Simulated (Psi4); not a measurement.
# C2H4O (acetaldehyde) at wB97X-V/def2-SVPD

What is the vertical ionisation energy of C2H4O (acetaldehyde) at wB97X-V/def2-SVPD? 

The results are computed with Psi4 1.11.

**The experiment to reproduce.**

From NIST CCCBDB, for the gas: dipole moment 2.69 D.

How close the calculation comes is told below.

### 1 Starting point

C2H4O: 7 atoms, total charge 0, spin state singlet. As SMILES, `CC=O`. The coordinates come from a PBE0-D4/def2-TZVP relaxation.

Bond lengths: C1–C2 1.494 Å, C2–O3 1.200 Å, C1–H4 1.095 Å, C1–H5 1.089 Å, C1–H6 1.095 Å, C2–H7 1.113 Å. Angles: C1–C2–O3 124.8°, C1–C2–H7 115.0°, O3–C2–H7 120.2°, C2–C1–H4 109.4°, C2–C1–H5 110.9°, C2–C1–H6 109.4°, H4–C1–H5 110.2°, H4–C1–H6 106.5°, H5–C1–H6 110.2°.

### 2 The energy at wB97X-V/def2-SVPD

The input, c2h4o_ase.py:

```python
import numpy as np
from ase.calculators.psi4 import Psi4
from ase import Atoms

atoms = Atoms(['C', 'C', 'O', 'H', 'H', 'H', 'H'], positions=[
    [-0.499870, 0.318980, -0.256180],
    [0.667960, -0.423170, 0.307880],
    [1.559240, -0.892950, -0.343730],
    [-1.426940, -0.181110, 0.041630],
    [-0.436060, 0.378160, -1.341720],
    [-0.535360, 1.324010, 0.176110],
    [0.671030, -0.523920, 1.416030],
])
calc = Psi4(atoms=atoms, method='wb97x-v', basis='def2-SVPD', memory='2200MB', num_threads=1, charge=0, multiplicity=1, label='calc')
calc.psi4.set_options({'puream': True, 'e_convergence': 1e-09, 'd_convergence': 1e-08, 'scf_type': 'pk', 'dft_radial_points': 99, 'dft_spherical_points': 590})
atoms.calc = calc

print(f'energy: {atoms.get_potential_energy():.6f} eV')
```

Started as:

```bash
python c2h4o_ase.py
```

calc.dat:

```text
=> Loading Basis Set <=

    Name: DEF2-SVPD
    Role: ORBITAL
    Keyword: BASIS

         ---------------------------------------------------------
                                   SCF
                              RKS Reference
                        1 Threads,   2098 MiB Core
         ---------------------------------------------------------

  ==> Geometry <==

    Molecular point group: c1
    Full point group: C1

    Geometry (in Angstrom), charge = 0, multiplicity = 1:

       Center              X                  Y                   Z               Mass
    ------------   -----------------  -----------------  -----------------  -----------------
         C           -1.072622947364     0.648965133628    -0.152078461230    12.000000000000
         C            0.095207052636    -0.093184866372     0.411981538770    12.000000000000
         O            0.986487052636    -0.562964866372    -0.239628461230    15.994914619570
         H           -1.999692947364     0.148875133628     0.145731538770     1.007825032230
         H           -1.008812947364     0.708145133628    -1.237618461230     1.007825032230
         H           -1.108112947364     1.653995133628     0.280211538770     1.007825032230
         H            0.098277052636    -0.193934866372     1.520131538770     1.007825032230

  Running in c1 symmetry.

  Rotational constants: A =      1.91852  B =      0.34191  C =      0.30657 [cm^-1]
  Rotational constants: A =  57515.64193  B =  10250.28530  C =   9190.67569 [MHz]
  Nuclear repulsion =   69.998184062907569

  Charge       = 0
  Multiplicity = 1
  Electrons    = 24
  Nalpha       = 12
  Nbeta        = 12

  ==> Algorithm <==

  SCF Algorithm Type is PK.
  DIIS enabled.
  MOM disabled.
  Fractional occupation disabled.
  Guess Type is SAD.
  Energy threshold   = 1.00e-09
  Density threshold  = 1.00e-08
  Integral threshold = 1.00e-12

  ==> Primary Basis <==

  Basis Set: DEF2-SVPD
    Blend: DEF2-SVPD
    Number of shells: 41
    Number of basis functions: 95
    Number of Cartesian functions: 101
    Spherical Harmonics?: true
    Max angular momentum: 2

  ==> DFT Potential <==

   => LibXC <=

    Version 7.1.2

   => Composite Functional: WB97X-V <=

    wB97X-V Hyb-GGA Exchange-Correlation Functional

    Deriv               =              1
    GGA                 =           TRUE
    Meta                =          FALSE

    Exchange Hybrid     =           TRUE
    MP2 Hybrid          =          FALSE

   => Exchange-Correlation Functionals <=

    1.0000   wB97X-V range-separated functional

   => Exact (HF) Exchange <=

    0.8330            HF,LR [omega = 0.3000]
    0.1670               HF

   => LibXC Density Thresholds  <==

    XC_HYB_GGA_XC_WB97X_V:  1.00E-14

   => VV10 Non-Local Parameters <=

    VV10 B              =     6.0000E+00
    VV10 C              =     1.0000E-02

   => Molecular Quadrature <=

    Radial Scheme          =       TREUTLER
    Pruning Scheme         =           NONE
    Nuclear Scheme         =       TREUTLER

    Blocking Scheme        =         OCTREE
    BS radius alpha        =              1
    Pruning alpha          =              1
    Radial Points          =             99
    Spherical Points       =            590
    Total Points           =         391124
    Total Blocks           =           2820
    Max Points             =            256
    Max Functions          =             95
    Weights Tolerance      =       1.00E-15

  ==> Integral Setup <==

  Using in-core PK algorithm.
   Calculation information:
      Number of atoms:                   7
      Number of AO shells:              41
      Number of primitives:             67
      Number of atomic orbitals:       101
      Number of basis functions:        95

      Integral cutoff                 1.00e-12
      Number of threads:                 1

  Performing in-core PK
  Using 31197240 doubles for integral storage.
  We computed 369801 shell quartets total.
  Whereas there are 371091 unique shell quartets.

  Computing range-separated integrals for PK
  We computed 369801 wK shell quartets total.
  Whereas there are 371091 wK unique shell quartets.

  ==> DiskJK: Disk-Based J/K Matrices <==

    J tasked:                  Yes
    K tasked:                  Yes
    wK tasked:                 Yes
    Omega:               3.000E-01
    Memory [MiB]:              621
    Schwarz Cutoff:          1E-12

  Cached 50.0% of DFT collocation blocks in 0.505 [GiB].

  Minimum eigenvalue in the overlap matrix is 2.9558489722E-04.
  Reciprocal condition number of the overlap matrix is 3.2640708562E-05.
    Using symmetric orthogonalization.

  ==> Pre-Iterations <==

  SCF Guess: Superposition of Atomic Densities via on-the-fly atomic UHF (no occupation information).

   -------------------------
    Irrep   Nso     Nmo
   -------------------------
     A         95      95
   -------------------------
    Total      95      95
   -------------------------

  ==> Iterations <==

                        Total Energy        Delta E     RMS |[F,P]|

   @RKS iter SAD:  -153.04550517869552   -1.53046e+02   0.00000e+00
   @RKS iter   1:  -153.53081325664147   -4.85308e-01   5.96943e-03 DIIS/ADIIS
   @RKS iter   2:  -153.52606084103294    4.75242e-03   6.69560e-03 DIIS/ADIIS
   @RKS iter   3:  -153.67190944011423   -1.45849e-01   1.02139e-03 DIIS/ADIIS
   @RKS iter   4:  -153.67598062262553   -4.07118e-03   2.15327e-04 DIIS/ADIIS
   @RKS iter   5:  -153.67624957369347   -2.68951e-04   3.65799e-05 DIIS
   @RKS iter   6:  -153.67626142816013   -1.18545e-05   1.11685e-05 DIIS
   @RKS iter   7:  -153.67626250136084   -1.07320e-06   3.81868e-06 DIIS
   @RKS iter   8:  -153.67626261733909   -1.15978e-07   8.22831e-07 DIIS
   @RKS iter   9:  -153.67626262373687   -6.39778e-09   1.79418e-07 DIIS
   @RKS iter  10:  -153.67626262400930   -2.72422e-10   3.21199e-08 DIIS
   @RKS iter  11:  -153.67626262402052   -1.12266e-11   4.87160e-09 DIIS
  Energy and wave function converged.

  ==> Post-Iterations <==

   Electrons on quadrature grid:
      Ntotal   =   23.9999995118 ; deviation = -4.882e-07

    Orbital Energies [Eh]
    ---------------------

    Doubly Occupied:

       1A    -19.232752     2A    -10.383380     3A    -10.298606
       4A     -1.179319     5A     -0.886376     6A     -0.701475
       7A     -0.601894     8A     -0.565280     9A     -0.556756
      10A     -0.511468    11A     -0.479403    12A     -0.369579

    Virtual:

      13A      0.061181    14A      0.086184    15A      0.112962
      16A      0.154704    17A      0.157342    18A      0.176889
      19A      0.188929    20A      0.190191    21A      0.199749
      22A      0.233115    23A      0.253710    24A      0.263179
      25A      0.279445    26A      0.317705    27A      0.337597
      28A      0.342156    29A      0.374487    30A      0.404334
      31A      0.405033    32A      0.421193    33A      0.434019
      34A      0.436500    35A      0.449105    36A      0.475921
      37A      0.487563    38A      0.489159    39A      0.508804
      40A      0.514528    41A      0.537283    42A      0.547282
      43A      0.564902    44A      0.567586    45A      0.626879
      46A      0.632518    47A      0.650105    48A      0.684451
      49A      0.738450    50A      0.758750    51A      0.776016
      52A      0.778176    53A      0.905859    54A      0.925488
      55A      0.979484    56A      1.016529    57A      1.065376
      58A      1.068034    59A      1.090495    60A      1.100536
      61A      1.102604    62A      1.195795    63A      1.294120
      64A      1.339887    65A      1.590917    66A      1.604384
      67A      1.619711    68A      1.666313    69A      1.673896
      70A      1.755595    71A      1.787793    72A      1.868197
      73A      1.905841    74A      1.968622    75A      2.018103
      76A      2.031287    77A      2.032401    78A      2.092450
      79A      2.139281    80A      2.184358    81A      2.322626
      82A      2.353234    83A      2.577146    84A      2.602824
      85A      2.653864    86A      2.718520    87A      2.890952
      88A      2.942258    89A      2.995302    90A      3.133625
      91A      3.135454    92A      3.199223    93A      3.312588
      94A      3.572985    95A      3.843102

    Final Occupation by Irrep:
              A
    DOCC [    12 ]
    NA   [    12 ]
    NB   [    12 ]

  @RKS Final Energy:  -153.67626262402052

   => Energetics <=

    Nuclear Repulsion Energy =             69.9981840629075691
    One-Electron Energy =                -346.2308559976504512
    Two-Electron Energy =                 136.8949150323435333
    DFT Exchange-Correlation Energy =     -14.4356028831802483
    Empirical Dispersion Energy =           0.0000000000000000
    VV10 Nonlocal Energy =                  0.0970971615590800
    Total Energy =                       -153.6762626240205236

Computation Completed

Properties will be evaluated at   0.000000,   0.000000,   0.000000 [a0]

Properties computed using the SCF density matrix

 Multipole Moments:

 ------------------------------------------------------------------------------------
     Multipole            Electronic (a.u.)      Nuclear  (a.u.)        Total (a.u.)
 ------------------------------------------------------------------------------------

 L = 1.  Multiply by 2.5417464519 to convert [e a0] to [Debye]
 Dipole X            :          2.8260959           -3.7623327           -0.9362368
 Dipole Y            :         -1.6559355            2.1694872            0.5135518
 Dipole Z            :         -0.2033662            0.6630046            0.4596384
 Magnitude           :                                                    1.1625585

 ------------------------------------------------------------------------------------

	total time  =         68 seconds =       1.13 minutes
```

Standard output:

```text
energy: -4181.744105 eV
```

Wall time 69 s (1 thread of Intel Xeon 6975P-C (Granite Rapids), shared host); peak memory 0.99 GiB.

(Part 1 of 2 ends here.)
